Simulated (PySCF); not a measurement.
# Boranamine (BNH4): electronic excitations at several levels of theory

How much do the electronic excitations of Boranamine (BNH4) (`BN`) depend on the level of theory, and what does each level cost?

Computed with PySCF 2.14.0, with density-fitted response routines of our own, on a single molecule in the gas phase. Atoms are numbered from 0 throughout.

**Experimental background.**

From NIST CCCBDB Release 22 (SRD 101), experimental dipoles, for the gas: dipole moment 1.844 D.

How close the calculation comes is told below.

## (1) Starting geometry

6 atoms, charge 0, multiplicity 1; geometry from: GFN2-xTB.

Bonds of the start (Å): B0–N1 1.38, B0–H2 1.17, B0–H3 1.17, N1–H4 1.01, N1–H5 1.01.

## (2) Geometry optimisation at PBE0-D3(BJ)/def2-SVP

Job settings and geometry (Å):

```
{"job": {"xc": "PBE0", "basis": "def2-SVP", "d3": "d3bj", "grid": 1, "kind": "geom"}, "charge": 0, "multiplicity": 1}
B     -0.684790     0.027600    -0.018150
N      0.691630    -0.027100     0.001870
H     -1.294520    -0.972830    -0.023200
H     -1.209810     1.074880    -0.027350
H      1.284900     0.786280     0.008990
H      1.218830    -0.884850     0.014690
```

The log of the run:

```text
step   0  E = -81.87014994  max force = 0.017123
step   1  E = -81.87166132  max force = 0.001186
step   2  E = -81.87166561  max force = 0.000905
step   3  E = -81.87167299  max force = 0.000238
optimisation converged
```

Run time: 2.4 s. Hardware: 1 thread, shared host.

The steps of the relaxation:

| step | energy from step 0 (eV) | largest force component (eV/Å) |
| --- | --- | --- |
| 0 | 0.0000 | 0.8805 |
| 1 | -0.0411 | 0.0610 |
| 2 | -0.0412 | 0.0465 |
| 3 | -0.0414 | 0.0122 |

Distances of close pairs at the start and the end, largest changes first:

| bond | before (Å) | after (Å) | change (Å) |
| --- | --- | --- | --- |
| B0–H3 | 1.172 | 1.210 | +0.039 |
| B0–H2 | 1.172 | 1.210 | +0.039 |
| B0–N1 | 1.378 | 1.387 | +0.010 |
| N1–H4 | 1.007 | 1.012 | +0.005 |
| N1–H5 | 1.007 | 1.012 | +0.005 |

The end geometry stands in the next job.

| at the end point | value |
| --- | --- |
| point group (found at 0.08 Å tolerance) | C2v |
| rotational constants (GHz, main isotopes) | 136.7, 27.540, 22.921 |
| dipole moment (D) | 2.23 |

## (3) TDDFT and polarisability: PBE0/def2-SVP

Job settings and geometry (Å):

```
{"job": {"kind": "uv", "xc": "PBE0", "basis": "def2-SVP"}, "charge": 0, "multiplicity": 1}
B     -0.680986     0.028128    -0.017441
N      0.705094    -0.027518     0.003031
H     -1.310401    -1.005459    -0.023208
H     -1.226652     1.108352    -0.028656
H      1.293609     0.795552     0.009404
H      1.225576    -0.895076     0.013720
```

Method: TDDFT PBE0/def2-SVP, vertical, gas phase, core orbitals frozen in the response.

The log of the run:

```text
coarse grid: 4632 points
cycle   1  E = -81.8396068714  dE = -4.278e-02  |g| = 2.965e-01  |ddm| = 2.185e+00
cycle   2  E = -81.8381714172  dE =  1.435e-03  |g| = 3.281e-01  |ddm| = 5.054e-01
cycle   3  E = -81.8614631836  dE = -2.329e-02  |g| = 5.542e-02  |ddm| = 2.496e-01
cycle   4  E = -81.8622645185  dE = -8.013e-04  |g| = 9.924e-03  |ddm| = 5.397e-02
cycle   5  E = -81.8622923598  dE = -2.784e-05  |g| = 1.145e-03  |ddm| = 1.079e-02
cycle   6  E = -81.8622928183  dE = -4.585e-07  |g| = 4.379e-05  |ddm| = 1.654e-03
final grid: 43688 points
cycle   7  E = -81.8699258800  dE = -9.693e-06  |g| = 5.384e-03  |ddm| = 1.361e-02
cycle   8  E = -81.8699198416  dE =  6.038e-06  |g| = 7.613e-03  |ddm| = 8.553e-03
cycle   9  E = -81.8699324735  dE = -1.263e-05  |g| = 5.004e-04  |ddm| = 5.028e-03
cycle  10  E = -81.8699325532  dE = -7.964e-08  |g| = 5.745e-05  |ddm| = 5.904e-04
cycle  11  E = -81.8699325540  dE = -8.421e-10  |g| = 7.125e-06  |ddm| = 5.824e-05
converged SCF energy = -81.8699325540

Static polarisability (au): isotropic 21.111, principal 13.733 21.735 27.865

Singlet excitations
state   eV       nm        f      main configurations
  1   7.3598    168.5   0.00000   H-1->L 1.00
  2   8.5525    145.0   0.20756   H->L 0.97
  3   8.6360    143.6   0.02320   H->L+1 0.99
  4   9.2668    133.8   0.00007   H-1->L+1 0.99
  5   9.5516    129.8   0.06056   H-2->L 0.97
  6   9.8214    126.2   0.00000   H->L+2 1.00
  7  10.7795    115.0   0.07294   H-1->L+2 0.96
  8  11.4428    108.4   0.20170   H-2->L+1 0.95
  9  11.9043    104.2   0.01269   H->L+3 0.95
 10  12.2203    101.5   0.11394   H->L+4 0.90

Triplet excitations (Tamm-Dancoff, eV): 6.0265 6.6397 8.0932 8.4189
```

Run time: 1.2 s. Hardware: 1 thread, shared host.

The orbitals next to the gap, with their largest atomic shares:

| orbital | eV | atoms |
| --- | --- | --- |
| HOMO−3 | -14.32 | N1 55 %, H5 18 %, H4 18 % |
| HOMO−2 | -10.82 | B0 43 %, H3 19 %, H2 19 % |
| HOMO−1 | -8.77 | B0 44 %, H2 24 %, H3 24 % |
| HOMO | -8.57 | N1 75 %, B0 21 % |
| LUMO | 0.55 | B0 78 %, N1 17 % |
| LUMO+1 | 1.85 | H4 34 %, H5 34 %, N1 18 % |
| LUMO+2 | 3.28 | H4 35 %, H5 35 %, N1 14 % |

With each of the 10 states as a Gaussian band of 0.4 eV half-width at 1/e, the curve within the window shown has maxima at 145 nm (ε 9,300), 130 nm (ε 2,500), 108 nm (ε 8,600), 102 nm (ε 5,200) L/(mol cm). Beyond the last state computed it falls off for lack of states. The curve at chosen wavelengths:

(nm, ε (L/mol/cm)): (100, 3922), (103, 5099), (107, 7869), (110, 7505), (113, 4389), (117, 2494), (120, 903), (123, 567), (127, 1863), (130, 2476), (133, 2024), (137, 2623), (140, 5540), (143, 8659), (146, 9042), (150, 5423), (153, 2544), (156, 903), (160, 156), (163, 32), (166, 6), (170, 0), (173, 0), (176, 0), (180, 0), (183, 0)

Further results of this job:

| property | computed | measured |
| --- | --- | --- |
| dipole moment (D) | 2.23 | 1.84 |
| polarisability (Å³) | 3.13 | – |
| HOMO–LUMO gap (eV) | 9.12 | – |
| −ε(HOMO) (eV) | 8.57 | – |

Measured: gas; NIST CCCBDB Release 22 (SRD 101), experimental dipoles.

## (4) Excited states and response: PBE0/def2-TZVP

Same as in step 3 but for these lines:

```diff
@@ -1,2 +1,2 @@
-{"job": {"kind": "uv", "xc": "PBE0", "basis": "def2-SVP"}, "charge": 0, "multiplicity": 1}
+{"job": {"kind": "uv", "xc": "PBE0", "basis": "def2-TZVP"}, "charge": 0, "multiplicity": 1}
 B     -0.680986     0.028128    -0.017441
```

Method: TDDFT PBE0/def2-TZVP, vertical, gas phase, core orbitals frozen in the response.

The log of the run:

```text
coarse grid: 4632 points
cycle   1  E = -81.9421124123  dE = -3.652e-02  |g| = 3.242e-01  |ddm| = 1.532e+00
cycle   2  E = -81.9365411547  dE =  5.571e-03  |g| = 3.833e-01  |ddm| = 4.652e-01
cycle   3  E = -81.9675007197  dE = -3.096e-02  |g| = 5.597e-02  |ddm| = 2.383e-01
cycle   4  E = -81.9682499705  dE = -7.493e-04  |g| = 1.479e-02  |ddm| = 4.568e-02
cycle   5  E = -81.9683059580  dE = -5.599e-05  |g| = 1.229e-03  |ddm| = 9.638e-03
cycle   6  E = -81.9683064685  dE = -5.105e-07  |g| = 1.368e-04  |ddm| = 1.205e-03
final grid: 43688 points
cycle   7  E = -81.9628339447  dE = -2.355e-05  |g| = 5.754e-03  |ddm| = 2.201e-02
cycle   8  E = -81.9628275326  dE =  6.412e-06  |g| = 8.072e-03  |ddm| = 6.603e-03
cycle   9  E = -81.9628408007  dE = -1.327e-05  |g| = 5.826e-04  |ddm| = 3.779e-03
cycle  10  E = -81.9628408910  dE = -9.026e-08  |g| = 1.325e-04  |ddm| = 5.268e-04
cycle  11  E = -81.9628408958  dE = -4.810e-09  |g| = 1.266e-05  |ddm| = 1.176e-04
cycle  12  E = -81.9628408958  dE = -3.885e-11  |g| = 2.582e-06  |ddm| = 1.117e-05
converged SCF energy = -81.9628408958

Static polarisability (au): isotropic 24.429, principal 18.812 24.311 30.165

Singlet excitations
state   eV       nm        f      main configurations
  1   7.2170    171.8   0.00000   H-1->L 0.99
  2   8.0343    154.3   0.05008   H->L+1 0.99
  3   8.2156    150.9   0.19381   H->L 0.96
  4   8.5820    144.5   0.00224   H-1->L+1 0.99
  5   9.1815    135.0   0.00000   H->L+2 0.98
  6   9.4265    131.5   0.05597   H-2->L 0.97
  7   9.8795    125.5   0.03035   H-1->L+2 0.98
  8  10.2324    121.2   0.06131   H->L+3 0.97
  9  10.2823    120.6   0.07535   H-1->L+3 0.98
 10  10.7519    115.3   0.11569   H-2->L+1 0.96

Triplet excitations (Tamm-Dancoff, eV): 6.0120 6.5051 7.5930 8.3067
```

Run time: 2.1 s. Hardware: 1 thread, shared host.

In short: HOMO -8.69 eV, LUMO 0.22 eV; lowest singlet 7.22 eV.

## (5) TDDFT and polarisability: PBE0/aug-cc-pVDZ

Same as in step 4 but for these lines:

```diff
@@ -1,2 +1,2 @@
-{"job": {"kind": "uv", "xc": "PBE0", "basis": "def2-TZVP"}, "charge": 0, "multiplicity": 1}
+{"job": {"kind": "uv", "xc": "PBE0", "basis": "aug-cc-pVDZ"}, "charge": 0, "multiplicity": 1}
 B     -0.680986     0.028128    -0.017441
```

Method: TDDFT PBE0/aug-cc-pVDZ, vertical, gas phase, core orbitals frozen in the response.

The log of the run:

```text
coarse grid: 4632 points
cycle   1  E = -81.9116951913  dE = -2.481e-02  |g| = 3.062e-01  |ddm| = 4.921e+00
cycle   2  E = -81.9063519637  dE =  5.343e-03  |g| = 3.607e-01  |ddm| = 1.090e+00
cycle   3  E = -81.9351828640  dE = -2.883e-02  |g| = 5.338e-02  |ddm| = 5.136e-01
cycle   4  E = -81.9359240817  dE = -7.412e-04  |g| = 1.071e-02  |ddm| = 1.045e-01
cycle   5  E = -81.9359567321  dE = -3.265e-05  |g| = 1.188e-03  |ddm| = 2.562e-02
cycle   6  E = -81.9359572415  dE = -5.095e-07  |g| = 4.940e-05  |ddm| = 3.322e-03
final grid: 43688 points
cycle   7  E = -81.9408176832  dE = -1.105e-05  |g| = 5.529e-03  |ddm| = 6.205e-02
cycle   8  E = -81.9408111640  dE =  6.519e-06  |g| = 7.913e-03  |ddm| = 1.766e-02
cycle   9  E = -81.9408247766  dE = -1.361e-05  |g| = 5.307e-04  |ddm| = 1.008e-02
cycle  10  E = -81.9408248647  dE = -8.812e-08  |g| = 8.276e-05  |ddm| = 1.371e-03
cycle  11  E = -81.9408248665  dE = -1.816e-09  |g| = 1.040e-05  |ddm| = 1.456e-04
cycle  12  E = -81.9408248666  dE = -3.155e-11  |g| = 1.175e-06  |ddm| = 2.640e-05
converged SCF energy = -81.9408248666

Static polarisability (au): isotropic 26.913, principal 22.067 26.652 32.020

Singlet excitations
state   eV       nm        f      main configurations
  1   7.1297    173.9   0.00000   H-1->L+1 0.95
  2   7.2569    170.9   0.04785   H->L 0.98
  3   7.7323    160.3   0.00496   H-1->L 0.98
  4   8.0243    154.5   0.17556   H->L+1 0.95
  5   8.1758    151.6   0.00000   H->L+2 0.94
  6   8.5904    144.3   0.01338   H-1->L+2 0.95
  7   8.6893    142.7   0.00278   H->L+3 0.95
  8   8.7087    142.4   0.07712   H-1->L+3 0.99
  9   9.0902    136.4   0.06221   H->L+4 0.92
 10   9.1941    134.9   0.00000   H-1->L+4 0.95

Triplet excitations (Tamm-Dancoff, eV): 5.9804 6.4236 6.9847 7.6115
```

Wall time 2.2 s (1 thread, shared host).

This run: HOMO -8.70 eV, LUMO -0.11 eV; lowest singlet 7.13 eV.

## (6) Ultraviolet spectrum: PBE0/aug-cc-pVTZ

Same as in step 5 but for these lines:

```diff
@@ -1,2 +1,2 @@
-{"job": {"kind": "uv", "xc": "PBE0", "basis": "aug-cc-pVDZ"}, "charge": 0, "multiplicity": 1}
+{"job": {"kind": "uv", "xc": "PBE0", "basis": "aug-cc-pVTZ"}, "charge": 0, "multiplicity": 1}
 B     -0.680986     0.028128    -0.017441
```

Level: TDDFT PBE0/aug-cc-pVTZ, vertical, gas phase, core orbitals frozen in the response.

The log of the run:

```text
coarse grid: 4632 points
cycle   1  E = -81.9380360223  dE = -3.823e-02  |g| = 3.214e-01  |ddm| = 4.782e+00
cycle   2  E = -81.9320172709  dE =  6.019e-03  |g| = 3.842e-01  |ddm| = 1.045e+00
cycle   3  E = -81.9631641929  dE = -3.115e-02  |g| = 5.521e-02  |ddm| = 5.199e-01
cycle   4  E = -81.9638823432  dE = -7.182e-04  |g| = 1.526e-02  |ddm| = 1.034e-01
cycle   5  E = -81.9639412879  dE = -5.894e-05  |g| = 1.230e-03  |ddm| = 2.597e-02
cycle   6  E = -81.9639418030  dE = -5.150e-07  |g| = 1.600e-04  |ddm| = 3.188e-03
final grid: 43688 points
cycle   7  E = -81.9630916809  dE = -3.532e-05  |g| = 5.824e-03  |ddm| = 1.165e-01
cycle   8  E = -81.9630849027  dE =  6.778e-06  |g| = 8.247e-03  |ddm| = 1.787e-02
cycle   9  E = -81.9630986556  dE = -1.375e-05  |g| = 5.574e-04  |ddm| = 1.001e-02
cycle  10  E = -81.9630987377  dE = -8.212e-08  |g| = 1.384e-04  |ddm| = 1.322e-03
cycle  11  E = -81.9630987430  dE = -5.263e-09  |g| = 1.433e-05  |ddm| = 2.592e-04
cycle  12  E = -81.9630987430  dE = -4.565e-11  |g| = 2.875e-06  |ddm| = 2.551e-05
converged SCF energy = -81.9630987430

Static polarisability (au): isotropic 27.022, principal 22.181 26.769 32.117

Singlet excitations
state   eV       nm        f      main configurations
  1   7.1242    174.0   0.00000   H-1->L+1 0.95
  2   7.2716    170.5   0.04684   H->L 0.97
  3   7.7439    160.1   0.00567   H-1->L 0.98
  4   7.9971    155.0   0.17931   H->L+1 0.95
  5   8.1636    151.9   0.00000   H->L+2 0.93
  6   8.5482    145.0   0.00380   H->L+3 0.94
  7   8.5677    144.7   0.01450   H-1->L+2 0.94
  8   8.6079    144.0   0.06636   H-1->L+3 0.98
  9   8.9182    139.0   0.05008   H->L+4 0.92
 10   9.0695    136.7   0.00000   H-1->L+4 0.94

Triplet excitations (Tamm-Dancoff, eV): 5.9972 6.4128 7.0049 7.6222
```

Wall time 5.1 s (1 thread, shared host).

This run: HOMO -8.72 eV, LUMO -0.15 eV; lowest singlet 7.12 eV.

## (7) Ultraviolet spectrum: PBE0/def2-TZVPD

Same as in step 6 but for these lines:

```diff
@@ -1,2 +1,2 @@
-{"job": {"kind": "uv", "xc": "PBE0", "basis": "aug-cc-pVTZ"}, "charge": 0, "multiplicity": 1}
+{"job": {"kind": "uv", "xc": "PBE0", "basis": "def2-TZVPD"}, "charge": 0, "multiplicity": 1}
 B     -0.680986     0.028128    -0.017441
```

With the program's defaults for keys left out, this is: TDDFT PBE0/def2-TZVPD, vertical, gas phase, core orbitals frozen in the response.

The log of the run:

```text
coarse grid: 4632 points
cycle   1  E = -81.9427813737  dE = -3.674e-02  |g| = 3.232e-01  |ddm| = 1.559e+00
cycle   2  E = -81.9365223162  dE =  6.259e-03  |g| = 3.860e-01  |ddm| = 3.973e-01
cycle   3  E = -81.9680884096  dE = -3.157e-02  |g| = 5.560e-02  |ddm| = 1.983e-01
cycle   4  E = -81.9688241359  dE = -7.357e-04  |g| = 1.508e-02  |ddm| = 3.900e-02
cycle   5  E = -81.9688825076  dE = -5.837e-05  |g| = 1.241e-03  |ddm| = 1.004e-02
cycle   6  E = -81.9688830295  dE = -5.219e-07  |g| = 1.339e-04  |ddm| = 1.282e-03
final grid: 43688 points
cycle   7  E = -81.9633942826  dE = -2.458e-05  |g| = 5.713e-03  |ddm| = 4.933e-02
cycle   8  E = -81.9633878119  dE =  6.471e-06  |g| = 8.059e-03  |ddm| = 6.156e-03
cycle   9  E = -81.9634010580  dE = -1.325e-05  |g| = 5.691e-04  |ddm| = 3.608e-03
cycle  10  E = -81.9634011435  dE = -8.549e-08  |g| = 1.368e-04  |ddm| = 4.903e-04
cycle  11  E = -81.9634011486  dE = -5.180e-09  |g| = 1.330e-05  |ddm| = 1.010e-04
cycle  12  E = -81.9634011487  dE = -4.329e-11  |g| = 2.691e-06  |ddm| = 1.608e-05
converged SCF energy = -81.9634011487

Static polarisability (au): isotropic 26.804, principal 21.931 26.555 31.926

Singlet excitations
state   eV       nm        f      main configurations
  1   7.1557    173.3   0.00000   H-1->L 0.99
  2   7.4919    165.5   0.05462   H->L+1 0.97
  3   7.9544    155.9   0.01238   H-1->L+1 0.99
  4   8.0978    153.1   0.20891   H->L 0.96
  5   8.8031    140.8   0.00000   H->L+3 0.98
  6   8.8801    139.6   0.00568   H->L+2 0.95
  7   9.0290    137.3   0.07009   H-1->L+2 0.99
  8   9.3685    132.3   0.03565   H-2->L 0.95
  9   9.4135    131.7   0.03064   H-1->L+3 0.98
 10   9.9360    124.8   0.02984   H->L+4 0.97

Triplet excitations (Tamm-Dancoff, eV): 6.0082 6.4358 7.1743 7.7935
```

It took 2.7 s on 1 thread, shared host.

In short: HOMO -8.72 eV, LUMO 0.14 eV; lowest singlet 7.16 eV.

## (8) TDDFT and polarisability: PBE0/6-31+G*

Same as in step 7 but for these lines:

```diff
@@ -1,2 +1,2 @@
-{"job": {"kind": "uv", "xc": "PBE0", "basis": "def2-TZVPD"}, "charge": 0, "multiplicity": 1}
+{"job": {"kind": "uv", "xc": "PBE0", "basis": "6-31+G*"}, "charge": 0, "multiplicity": 1}
 B     -0.680986     0.028128    -0.017441
```

Method: TDDFT PBE0/6-31+G*, vertical, gas phase, core orbitals frozen in the response.

The log of the run:

```text
coarse grid: 4632 points
cycle   1  E = -81.9191839251  dE = -2.748e-02  |g| = 3.060e-01  |ddm| = 1.850e+00
cycle   2  E = -81.9154609305  dE =  3.723e-03  |g| = 3.502e-01  |ddm| = 5.103e-01
cycle   3  E = -81.9429353765  dE = -2.747e-02  |g| = 5.645e-02  |ddm| = 2.536e-01
cycle   4  E = -81.9437452040  dE = -8.098e-04  |g| = 1.002e-02  |ddm| = 5.326e-02
cycle   5  E = -81.9437741280  dE = -2.892e-05  |g| = 1.111e-03  |ddm| = 1.002e-02
cycle   6  E = -81.9437745645  dE = -4.365e-07  |g| = 4.791e-05  |ddm| = 1.543e-03
final grid: 43688 points
cycle   7  E = -81.9284858752  dE = -6.775e-06  |g| = 5.561e-03  |ddm| = 1.019e-02
cycle   8  E = -81.9284792256  dE =  6.650e-06  |g| = 7.963e-03  |ddm| = 8.770e-03
cycle   9  E = -81.9284931829  dE = -1.396e-05  |g| = 5.257e-04  |ddm| = 4.937e-03
cycle  10  E = -81.9284932698  dE = -8.690e-08  |g| = 7.203e-05  |ddm| = 5.545e-04
cycle  11  E = -81.9284932711  dE = -1.242e-09  |g| = 1.064e-05  |ddm| = 6.116e-05
cycle  12  E = -81.9284932711  dE = -2.890e-11  |g| = 6.527e-07  |ddm| = 1.041e-05
converged SCF energy = -81.9284932711

Static polarisability (au): isotropic 22.776, principal 16.327 22.601 29.399

Singlet excitations
state   eV       nm        f      main configurations
  1   7.2553    170.9   0.00000   H-1->L+1 0.96
  2   7.3495    168.7   0.06610   H->L 0.99
  3   7.9061    156.8   0.00821   H-1->L 0.99
  4   8.0626    153.8   0.17306   H->L+1 0.96
  5   8.5474    145.1   0.00000   H->L+2 0.95
  6   8.9520    138.5   0.00833   H->L+3 0.98
  7   9.0088    137.6   0.04308   H-1->L+2 0.92
  8   9.0192    137.5   0.07230   H-1->L+3 0.99
  9   9.4756    130.8   0.06782   H-2->L+1 0.95
 10   9.5917    129.3   0.03520   H->L+4 0.85

Triplet excitations (Tamm-Dancoff, eV): 6.0204 6.6301 7.0438 7.7857
```

Wall time 1.3 s (1 thread, shared host).

Key values: HOMO -8.64 eV, LUMO 0.11 eV; lowest singlet 7.26 eV.

## (9) Side by side: electronic excitations

Excitations and ground-state properties, with basis size and wall time:

| run | lowest singlet (eV) | brightest (eV) | f | gap (eV) | α (Å³) | μ (D) | functions | time |
| --- | --- | --- | --- | --- | --- | --- | --- | --- |
| PBE0/def2-SVP | 7.36 | 8.55 | 0.208 | 9.12 | 3.13 | 2.23 | 48 | 1.2 s |
| PBE0/def2-TZVP | 7.22 | 8.22 | 0.194 | 8.91 | 3.62 | 2.00 | 86 | 2.1 s |
| PBE0/aug-cc-pVDZ | 7.13 | 8.02 | 0.176 | 8.59 | 3.99 | 1.94 | 82 | 2.2 s |
| PBE0/aug-cc-pVTZ | 7.12 | 8.00 | 0.179 | 8.57 | 4.00 | 1.94 | 184 | 5.1 s |
| PBE0/def2-TZVPD | 7.16 | 8.10 | 0.209 | 8.86 | 3.97 | 1.94 | 110 | 2.7 s |
| PBE0/6-31+G* | 7.26 | 8.06 | 0.173 | 8.75 | 3.38 | 2.02 | 44 | 1.3 s |

Measured dipole: 1.84 D (gas; NIST CCCBDB Release 22 (SRD 101), experimental dipoles).

## (10) What came out

```
                                quantity                        value
                             point group                          C2v
    rotational constants (main isotopes)     136.67, 27.54, 22.92 GHz
          lowest singlet (PBE0/def2-SVP)  7.36 eV (168 nm), f = 0.000
brightest single state of those computed  state 2, 8.55 eV, f = 0.208
                          lowest triplet                      6.03 eV
             range of the lowest singlet              7.12 to 7.36 eV
```

**Reading.** Single values in the summary come from the first run of each kind that ended normally (PBE0/def2-SVP), which need not be the best level. Over 3 steps the energy fell by 0.041 eV; of the close pairs, B0–H3 changed most, 1.172 to 1.210 Å. The lowest singlet, at 7.36 eV, is HOMO−1→LUMO 1.00 and is dark; of the 10 states computed, the strongest absorption comes from state 2 at 8.55 eV (the last state computed is bright too, and its partners may lie past the list). The lowest triplet lies 1.33 eV below the lowest singlet (triplets in Tamm-Dancoff, singlets in full TDDFT). The basis of PBE0/def2-SVP has no diffuse functions, so Rydberg states are missing and the high states are unreliable. The dipole moment, 2.23 D, compares with 1.84 D measured. The lowest singlet runs from 7.12 eV (PBE0/aug-cc-pVTZ) to 7.36 eV (PBE0/def2-SVP), while the orbital gap spans 8.57 to 9.12 eV. The lowest state need not be the same one in every run. For the measured dipole, PBE0/aug-cc-pVTZ misses least (0.09 D, 5.1 s) and PBE0/def2-SVP most (0.38 D, 1.2 s). One molecule ranks no method: errors cancel, and vibration and temperature are missing from all runs.
